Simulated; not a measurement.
# Al₂H (quartet): correlated methods under varied settings at a displaced geometry (v1)

What do other methods and options give for Al₂H (quartet) at this geometry, and how long do they take?

The runs use an electronic-structure code, Gaussian basis; the settings change from run to run.

27 further runs of the same task are left out: 6 for a known fault of the program, 7 that didn't finish, 14 set aside as unsound or not needed.

### 1 What is computed

The geometry is a PBE0/def2-TZVP stationary point (not a proven minimum) with its atoms shifted at random (size 0.040 Å).

3 atoms, charge 0, spin multiplicity 4.

Atoms are counted from 1 here; the program's logs count them from 0.

Bond lengths: Al1–Al2 2.372 Å, Al1–H3 1.531 Å. Angles: Al2–Al1–H3 177.9°.

### 2 MP2 on UHF/6-31G

in.yaml reads:

```yaml
crystal:
  periodic: [false, false, false]
  atoms:
    - {symbol: Al, position_ang: [-0.015433, -0.009008, 0.280696]}
    - {symbol: Al, position_ang: [-0.016266, -0.025151, -2.090873]}
    - {symbol: H, position_ang: [0.031698, 0.034159, 1.810177]}
basis:
  gaussian: {orbitals: 6-31G}
magnetization: {spin_polarized: true, initial_magnetization: 3}
correlation: {method: mp2, electrons: outside_noble_gas}
scf: {lower_state_search: off}
```

Launch:

```console
$ dft run in.yaml --threads 1 --pin off --events-out ev --progress --plain --max-ram 2393MiB
```

Log:

```text
Functional definition: HF
  name "HF"
  cite "Fock, Z. Phys. 61, 126 (1930) doi:10.1007/BF01340294"
  parent pbe
  exchange = exact_x
  correlation = 0
these checks for a lower state are left out or cut short: stability, starts, cluster_reference, orbital_swaps, neighbouring_geometries, increment
308 factors; integrals over basis functions are off by at most 1.3e-4 eV
mean field evaluation 1: about -13177.1421 eV, gradient 5.3e0 eV
mean field evaluation 2: about -13177.1609 eV, gradient 5.3e0 eV
mean field evaluation 4: about -13178.0024 eV, gradient 1.4e0 eV
mean field evaluation 8: about -13178.1213 eV, gradient 2.0e-1 eV
mean field -13178.12516178 eV, -484.2871672412 hartree, gradient 3.1e-6 eV, S^2 3.761759; 0 other end points of the search recorded, 0 dependent functions left out
10 core orbitals not correlated: weight in the atoms' cores, before any rotation towards them, 1.000 or more for the frozen orbitals, at most 0.000 for the correlated occupied ones
reference -13178.12516178 eV, -484.2871672412 hartree; 5, 2 occupied and 13, 16 virtual orbitals, 308 factors
second order -1.27181706 eV of doubles, -0.00000000 eV of singles
Total energy: -13179.39697884 eV, -484.3339056562 hartree
Checks for a lower state left out: stability, starts, cluster_reference, orbital_swaps, neighbouring_geometries, increment
```

It took 0.18 s on 1 thread of Arm Neoverse V1, shared host.

From the report: ⟨S²⟩ of the determinant 3.762 (pure quartet: 3.75).

### 3 CCSD on ROHF/def2-SVPD

in.yaml reads:

```yaml
crystal:
  periodic: [false, false, false]
  atoms:
    - {symbol: Al, position_ang: [-0.015433, -0.009008, 0.280696]}
    - {symbol: Al, position_ang: [-0.016266, -0.025151, -2.090873]}
    - {symbol: H, position_ang: [0.031698, 0.034159, 1.810177]}
basis:
  gaussian: {orbitals: def2-SVPD}
magnetization: {spin_polarized: false, initial_magnetization: 3}
correlation: {method: ccsd, electrons: outside_noble_gas}
output: {forces: true}
```

The command is unchanged.

Log, shortened:

```text
Functional definition: HF
  name "HF"
  cite "Fock, Z. Phys. 61, 126 (1930) doi:10.1007/BF01340294"
  parent pbe
[...]
503 factors; integrals over basis functions are off by at most 9.8e-4 eV
[...]
mean field -13175.14166255 eV, -484.1775256671 hartree, gradient 2.1e-6 eV, S^2 3.750000; 6 other end points of the search recorded, 0 dependent functions left out
[...]
determinant -13175.14166255 eV, -484.1775256671 hartree, with singles and doubles -13178.28019513 eV, -484.2928646120 hartree
determinant -13173.12023128 eV, -484.1032394378 hartree, with singles and doubles -13176.02347744 eV, -484.2099317665 hartree
determinant -13173.10977999 eV, -484.1028553599 hartree, with singles and doubles -13176.01711236 eV, -484.2096978540 hartree
determinant -13172.30663300 eV, -484.0733402525 hartree, with singles and doubles -13175.68103327 eV, -484.1973471752 hartree
determinant -13172.26277906 eV, -484.0717286500 hartree, with singles and doubles -13175.70143246 eV, -484.1980968316 hartree
10 core orbitals not correlated: weight in the atoms' cores, before any rotation towards them, 1.000 or more for the frozen orbitals, at most 0.000 for the correlated occupied ones
reference -13175.14166255 eV, -484.1775256671 hartree; 5, 2 occupied and 41, 44 virtual orbitals, 503 factors
second order -2.42650637 eV of doubles, -0.03134371 eV of singles
cycle   1  -3.12258807 eV  change   -9.7e-2 eV  update   2.0e-2
[...]
cycle  13  -3.13834287 eV  change    3.5e-8 eV  update   2.6e-7
[...]
Total energy: -13178.28000543 eV, -484.2928576404 hartree
Atom 0 at    -0.015433    -0.009008     0.280696 Å, force     0.000872    -0.004558    -0.788155 eV/Å
Atom 1 at    -0.016266    -0.025151    -2.090873 Å, force    -0.009273    -0.006204     0.048052 eV/Å
Atom 2 at     0.031698     0.034159     1.810177 Å, force     0.008402     0.010762     0.740103 eV/Å
Dipole moment:    -0.000762    -0.000810    -0.041778 e Å
```

Run time: 4.8 s. Hardware: 1 thread of Arm Neoverse V1, shared host.

From the report: correlation -3.1383 eV; T1 0.037; largest double amplitude 0.07.

### 4 NEVPT2(9,8)/6-31G

in.yaml: that of step 3 with these lines changed.

```diff
@@ -7,5 +7,5 @@
 basis:
-  gaussian: {orbitals: def2-SVPD}
+  gaussian: {orbitals: 6-31G}
 magnetization: {spin_polarized: false, initial_magnetization: 3}
-correlation: {method: ccsd, electrons: outside_noble_gas}
-output: {forces: true}
+correlation: {method: sc_nevpt2, electrons: all, active_space: {window: {electrons: 9, orbitals: 8}, states: [{multiplicity: 4, weights: [0.5, 1, 1]}]}}
+scf: {lower_state_search: off}
```

Same command.

Log, shortened:

```text
Functional definition: HF
  name "HF"
  cite "Fock, Z. Phys. 61, 126 (1930) doi:10.1007/BF01340294"
  parent pbe
[...]
538 factors; integrals over basis functions are off by at most 1.0e-7 eV
[...]
mean field -13178.07369573 eV, -484.2852758990 hartree, gradient 1.5e-6 eV, S^2 3.750000; 0 other end points of the search recorded, 0 dependent functions left out
reference -13178.07369573 eV, -484.2852758990 hartree; 15, 12 occupied and 13, 16 virtual orbitals, 538 factors
state -13178.57503943 eV, -484.3036999401 hartree
state -13176.42413545 eV, -484.2246556766 hartree
state -13176.42397813 eV, -484.2246498952 hartree
state -13178.57503943 eV, -484.3036999401 hartree; corrected -13179.61345264 eV, -484.3418609215 hartree
state -13176.42413545 eV, -484.2246556766 hartree; corrected -13177.30532227 eV, -484.2570386951 hartree
state -13176.42397813 eV, -484.2246498952 hartree; corrected -13177.30580067 eV, -484.2570562759 hartree
WARN: 1 active orbitals are nearly empty or full. The corrections depend on them more than the energy does, and are more stable in an active space without them
Total energy: -13177.76713970 eV, -484.2740101727 hartree
Checks for a lower state left out: stability, starts, cluster_reference, orbital_swaps, neighbouring_geometries, increment
```

Run time: 8.5 s. Hardware: 1 thread of Arm Neoverse V1, shared host.

From the report: 790 determinants; active occupations (of the averaged states) 2.00, 2.00, 1.98, 1.00, 0.62, 0.59, 0.43, 0.39. The report marks this result as in doubt.

### 5 MRCISD+Q(3,6)/STO-3G

in.yaml reads:

```yaml
crystal:
  periodic: [false, false, false]
  atoms:
    - {symbol: Al, position_ang: [-0.015433, -0.009008, 0.280696]}
    - {symbol: Al, position_ang: [-0.016266, -0.025151, -2.090873]}
    - {symbol: H, position_ang: [0.031698, 0.034159, 1.810177]}
basis:
  gaussian: {orbitals: STO-3G}
magnetization: {spin_polarized: false, initial_magnetization: 3}
hamiltonian: {pseudopotentials: {relativity: none}}
correlation: {method: fic_mrcisd_q, electrons: outside_noble_gas, active_space: {window: {electrons: 3, orbitals: 6}, states: [{multiplicity: 4, weights: [1, 1]}]}}
accuracy: high
scf: {lower_state_search: light}
```

Same command.

Log, shortened:

```text
Functional definition: HF
  name "HF"
  cite "Fock, Z. Phys. 61, 126 (1930) doi:10.1007/BF01340294"
  parent pbe
[...]
317 factors; integrals over basis functions are off by at most 1.4e-8 eV
[...]
mean field -13015.79678766 eV, -478.3217095225 hartree, gradient 5.2e-8 eV, S^2 3.750000; 5 other end points of the search recorded, 0 dependent functions left out
reference -13015.79678766 eV, -478.3217095225 hartree; 15, 12 occupied and 4, 7 virtual orbitals, 317 factors
state -13016.51408501 eV, -478.3480697141 hartree
state -13014.53824404 eV, -478.2754588976 hartree
contracted CI cycle   1: correlation 0.00000000 eV, 0.0000000000 hartree, residual 6.28e0 eV
contracted CI cycle   2: correlation -1.44676635 eV, -0.0531676829 hartree, residual 1.62e0 eV
contracted CI cycle   3: correlation -1.53488608 eV, -0.0564060230 hartree, residual 3.39e-1 eV
[...]
contracted CI cycle   5: correlation -1.30173563 eV, -0.0478379019 hartree, residual 3.01e-2 eV
contracted CI cycle   6: correlation -1.30176462 eV, -0.0478389673 hartree, residual 8.66e-3 eV
contracted CI cycle   7: correlation -1.30176723 eV, -0.0478390632 hartree, residual 2.21e-3 eV
contracted CI cycle   8: correlation -1.30176741 eV, -0.0478390700 hartree, residual 5.83e-4 eV
contracted CI cycle   9: correlation -1.30176742 eV, -0.0478390705 hartree, residual 1.87e-4 eV
contracted CI cycle  10: correlation -1.30176743 eV, -0.0478390705 hartree, residual 5.79e-5 eV
contracted CI cycle  11: correlation -1.30176743 eV, -0.0478390705 hartree, residual 1.83e-5 eV
contracted CI cycle  12: correlation -1.30176743 eV, -0.0478390705 hartree, residual 4.61e-6 eV
contracted CI cycle  13: correlation -1.30176743 eV, -0.0478390705 hartree, residual 1.50e-6 eV
state -13014.53824404 eV, -478.2754588976 hartree; corrected -13015.91840244 eV, -478.3261787832 hartree
Total energy: -13017.04230968 eV, -478.3674816125 hartree
```

Wall time 1.1 s (1 thread of Arm Neoverse V1, shared host).

From the report: 12 determinants; active occupations (of the averaged states) 1.00, 0.75, 0.67, 0.33, 0.25, 0.00.

### 6 BCCD(T) on UHF/STO-3G

in.yaml reads:

```yaml
crystal:
  periodic: [false, false, false]
  atoms:
    - {symbol: Al, position_ang: [-0.015433, -0.009008, 0.280696]}
    - {symbol: Al, position_ang: [-0.016266, -0.025151, -2.090873]}
    - {symbol: H, position_ang: [0.031698, 0.034159, 1.810177]}
basis:
  gaussian: {orbitals: STO-3G}
magnetization: {spin_polarized: true, initial_magnetization: 3}
correlation: {method: bccd_t, electrons: outside_noble_gas}
```

Same command.

Log, shortened:

```text
Functional definition: HF
  name "HF"
  cite "Fock, Z. Phys. 61, 126 (1930) doi:10.1007/BF01340294"
  parent pbe
[...]
196 factors; integrals over basis functions are off by at most 9.1e-5 eV
[...]
mean field -13015.93073091 eV, -478.3266318460 hartree, gradient 2.1e-6 eV, S^2 3.774416; 7 other end points of the search recorded, 0 dependent functions left out
determinant -13015.93073091 eV, -478.3266318460 hartree, with singles and doubles -13018.08847612 eV, -478.4059275200 hartree
determinant -13015.92722192 eV, -478.3265028932 hartree, with singles and doubles -13018.08852654 eV, -478.4059293730 hartree
determinant -13015.70115838 eV, -478.3181952114 hartree, with singles and doubles -13018.07656104 eV, -478.4054896489 hartree
determinant -13014.67450620 eV, -478.2804664395 hartree, with singles and doubles -13015.85147448 eV, -478.3237192263 hartree
determinant -13014.66675147 eV, -478.2801814586 hartree, with singles and doubles -13015.84310286 eV, -478.3234115747 hartree
determinant -13015.93073091 eV, -478.3266318460 hartree, with singles and doubles -13018.08751467 eV, -478.4058921876 hartree
determinant -13015.92722192 eV, -478.3265028932 hartree, with singles and doubles -13018.08757831 eV, -478.4058945262 hartree
determinant -13015.70115838 eV, -478.3181952114 hartree, with singles and doubles -13018.07727021 eV, -478.4055157107 hartree
10 core orbitals not correlated: weight in the atoms' cores, before any rotation towards them, 0.999 or more for the frozen orbitals, at most 0.000 for the correlated occupied ones
reference -13015.93073091 eV, -478.3266318460 hartree; 5, 2 occupied and 4, 7 virtual orbitals, 196 factors
second order -1.06955778 eV of doubles, -0.00000000 eV of singles
cycle   1  -2.26361506 eV  change   -1.1e-1 eV  update   8.5e-2
[...]
cycle  13  -2.13839385 eV  change   -1.8e-7 eV  update   7.3e-6
perturbative correction -0.04656144 eV, -0.0017111013 hartree
Total energy: -13018.11568619 eV, -478.4069274718 hartree
```

It took 0.72 s on 1 thread of Arm Neoverse V1, shared host.

From the report: ⟨S²⟩ of the determinant 3.774 (pure quartet: 3.75); correlation -2.1850 eV; largest double amplitude 0.20.

### 7 MP2 on UHF/6-31G*

in.yaml: that of step 6 with these lines changed.

```diff
@@ -7,4 +7,4 @@
 basis:
-  gaussian: {orbitals: STO-3G}
+  gaussian: {orbitals: "6-31G*"}
 magnetization: {spin_polarized: true, initial_magnetization: 3}
-correlation: {method: bccd_t, electrons: outside_noble_gas}
+correlation: {method: mp2, electrons: outside_noble_gas}
```

The command is unchanged.

Log:

```text
Functional definition: HF
  name "HF"
  cite "Fock, Z. Phys. 61, 126 (1930) doi:10.1007/BF01340294"
  parent pbe
  exchange = exact_x
  correlation = 0
362 factors; integrals over basis functions are off by at most 1.2e-3 eV
mean field evaluation 1: about -13177.6615 eV, gradient 5.9e0 eV
mean field evaluation 2: about -13177.6799 eV, gradient 5.9e0 eV
mean field evaluation 4: about -13178.5579 eV, gradient 1.3e0 eV
mean field evaluation 8: about -13178.6555 eV, gradient 2.3e-1 eV
mean field evaluation 16: about -13177.8190 eV, gradient 3.3e0 eV
mean field -13178.66116135 eV, -484.3068648623 hartree, gradient 2.5e-6 eV, S^2 3.767003; 2 other end points of the search recorded, 0 dependent functions left out
10 core orbitals not correlated: weight in the atoms' cores, before any rotation towards them, 1.000 or more for the frozen orbitals, at most 0.000 for the correlated occupied ones
reference -13178.66116135 eV, -484.3068648623 hartree; 5, 2 occupied and 25, 28 virtual orbitals, 362 factors
second order -2.01413012 eV of doubles, -0.00000000 eV of singles
Total energy: -13180.67529147 eV, -484.3808827790 hartree
```

Run time: 0.3 s. Hardware: 1 thread of Arm Neoverse V1, shared host.

From the report: ⟨S²⟩ of the determinant 3.767 (pure quartet: 3.75).

### 8 BCCD on UHF/6-31G*

in.yaml: that of step 7 with these lines changed.

```diff
@@ -9,2 +9,2 @@
 magnetization: {spin_polarized: true, initial_magnetization: 3}
-correlation: {method: mp2, electrons: outside_noble_gas}
+correlation: {method: bccd, electrons: outside_noble_gas}
```

Launched as before.

Log, shortened:

```text
Functional definition: HF
  name "HF"
  cite "Fock, Z. Phys. 61, 126 (1930) doi:10.1007/BF01340294"
  parent pbe
[...]
362 factors; integrals over basis functions are off by at most 1.2e-3 eV
[...]
mean field -13178.66116135 eV, -484.3068648623 hartree, gradient 2.5e-6 eV, S^2 3.767003; 5 other end points of the search recorded, 0 dependent functions left out
determinant -13178.66116135 eV, -484.3068648623 hartree, with singles and doubles -13181.33203658 eV, -484.4050177166 hartree
determinant -13176.76208812 eV, -484.2370752083 hartree, with singles and doubles -13179.09073459 eV, -484.3226513876 hartree
determinant -13176.75624742 eV, -484.2368605666 hartree, with singles and doubles -13179.08494417 eV, -484.3224385936 hartree
determinant -13175.86233249 eV, -484.2040097986 hartree, with singles and doubles -13178.72490340 eV, -484.3092073394 hartree
10 core orbitals not correlated: weight in the atoms' cores, before any rotation towards them, 1.000 or more for the frozen orbitals, at most 0.000 for the correlated occupied ones
reference -13178.66116135 eV, -484.3068648623 hartree; 5, 2 occupied and 25, 28 virtual orbitals, 362 factors
second order -2.01413012 eV of doubles, -0.00000000 eV of singles
cycle   1  -2.66998345 eV  change    8.9e-4 eV  update   8.1e-3
[...]
cycle   9  -2.66760114 eV  change    2.6e-6 eV  update   7.0e-6
Total energy: -13181.32876249 eV, -484.4048973960 hartree
```

It took 1.3 s on 1 thread of Arm Neoverse V1, shared host.

From the report: ⟨S²⟩ of the determinant 3.767 (pure quartet: 3.75); correlation -2.6676 eV; largest double amplitude 0.09.

### 9 BCCD on UHF/6-31G

in.yaml: that of step 8 with these lines changed.

```diff
@@ -7,4 +7,5 @@
 basis:
-  gaussian: {orbitals: "6-31G*"}
+  gaussian: {orbitals: 6-31G}
 magnetization: {spin_polarized: true, initial_magnetization: 3}
 correlation: {method: bccd, electrons: outside_noble_gas}
+scf: {lower_state_search: light}
```

Launched as before.

Log, shortened:

```text
Functional definition: HF
  name "HF"
  cite "Fock, Z. Phys. 61, 126 (1930) doi:10.1007/BF01340294"
  parent pbe
[...]
308 factors; integrals over basis functions are off by at most 1.3e-4 eV
[...]
mean field -13178.12516178 eV, -484.2871672412 hartree, gradient 3.1e-6 eV, S^2 3.761759; 6 other end points of the search recorded, 0 dependent functions left out
determinant -13178.12516178 eV, -484.2871672412 hartree, with singles and doubles -13179.96081230 eV, -484.3546261539 hartree
determinant -13176.23047152 eV, -484.2175386587 hartree, with singles and doubles -13177.64394529 eV, -484.2694828617 hartree
determinant -13176.22575655 eV, -484.2173653866 hartree, with singles and doubles -13177.63931695 eV, -484.2693127730 hartree
determinant -13175.27747202 eV, -484.1825165729 hartree, with singles and doubles -13177.40270466 eV, -484.2606174320 hartree
determinant -13175.25255966 eV, -484.1816010604 hartree, with singles and doubles -13177.41651945 eV, -484.2611251161 hartree
10 core orbitals not correlated: weight in the atoms' cores, before any rotation towards them, 1.000 or more for the frozen orbitals, at most 0.000 for the correlated occupied ones
reference -13178.12516178 eV, -484.2871672412 hartree; 5, 2 occupied and 13, 16 virtual orbitals, 308 factors
second order -1.27181706 eV of doubles, -0.00000000 eV of singles
cycle   1  -1.83585683 eV  change   -2.1e-4 eV  update   6.6e-3
[...]
cycle   8  -1.83315687 eV  change   -2.4e-6 eV  update   8.0e-6
Total energy: -13179.95831864 eV, -484.3545345135 hartree
```

Run time: 0.78 s. Hardware: 1 thread of Arm Neoverse V1, shared host.

From the report: ⟨S²⟩ of the determinant 3.762 (pure quartet: 3.75); correlation -1.8332 eV; largest double amplitude 0.10.

### 10 CCSD on UHF/6-31++G**

in.yaml: that of step 9 with these lines changed.

```diff
@@ -7,5 +7,6 @@
 basis:
-  gaussian: {orbitals: 6-31G}
+  gaussian: {orbitals: "6-31++G**"}
 magnetization: {spin_polarized: true, initial_magnetization: 3}
-correlation: {method: bccd, electrons: outside_noble_gas}
-scf: {lower_state_search: light}
+correlation: {method: ccsd, electrons: valence}
+accuracy: high
+scf: {lower_state_search: off}
```

The command is unchanged.

Log, shortened:

```text
Functional definition: HF
  name "HF"
  cite "Fock, Z. Phys. 61, 126 (1930) doi:10.1007/BF01340294"
  parent pbe
[...]
839 factors; integrals over basis functions are off by at most 3.4e-9 eV
[...]
mean field -13178.70475047 eV, -484.3084667330 hartree, gradient 2.4e-8 eV, S^2 3.767159; 0 other end points of the search recorded, 0 dependent functions left out
10 core orbitals not correlated: weight in the atoms' cores, before any rotation towards them, 1.000 or more for the frozen orbitals, at most 0.000 for the correlated occupied ones
reference -13178.70475047 eV, -484.3084667330 hartree; 5, 2 occupied and 37, 40 virtual orbitals, 839 factors
second order -2.19890088 eV of doubles, -0.00000000 eV of singles
cycle   1  -2.62671250 eV  change   -4.3e-1 eV  update   7.2e-2
[...]
cycle  25  -2.86014675 eV  change   4.2e-11 eV  update  4.5e-10
Total energy: -13181.56489723 eV, -484.4135751875 hartree
Checks for a lower state left out: stability, starts, cluster_reference, orbital_swaps, neighbouring_geometries, increment
```

It took 1.6 s on 1 thread of Arm Neoverse V1, shared host.

From the report: ⟨S²⟩ of the determinant 3.767 (pure quartet: 3.75); correlation -2.8601 eV; T1 0.033; largest double amplitude 0.08.

### 11 The runs in one table

 † marks a result that the program doubts.

| level | correlated | functions | energy (eV) | time |
| --- | --- | --- | --- | --- |
| MP2 on UHF/6-31G | outside noble gas | 28 | -13179.3970 | 0.18 s |
| CCSD on ROHF/def2-SVPD | outside noble gas | 56 | -13178.2800 | 4.8 s |
| NEVPT2(9,8)/6-31G (mean of several states) † | all | 28 | -13177.7671 | 8.5 s |
| MRCISD+Q(3,6)/STO-3G (mean of several states) | outside noble gas | 19 | -13017.0423 | 1.1 s |
| BCCD(T) on UHF/STO-3G | outside noble gas | 19 | -13018.1157 | 0.72 s |
| MP2 on UHF/6-31G* | outside noble gas | 40 | -13180.6753 | 0.3 s |
| BCCD on UHF/6-31G* | outside noble gas | 40 | -13181.3288 | 1.3 s |
| BCCD on UHF/6-31G | outside noble gas | 28 | -13179.9583 | 0.78 s |
| CCSD on UHF/6-31++G** | valence | 52 | -13181.5649 | 1.6 s |

### 12 What came out

```
quantity                                                value
    runs                                                    9
quickest                             MP2 on UHF/6-31G, 0.18 s
 slowest  NEVPT2(9,8)/6-31G (mean of several states) †, 8.5 s
```

Total energies in different bases, with other cores or another treatment of relativity can't be set against each other. NEVPT2(9,8)/6-31G (mean of several states) † took 47 times as long as MP2 on UHF/6-31G; the jobs differ in more than the method.
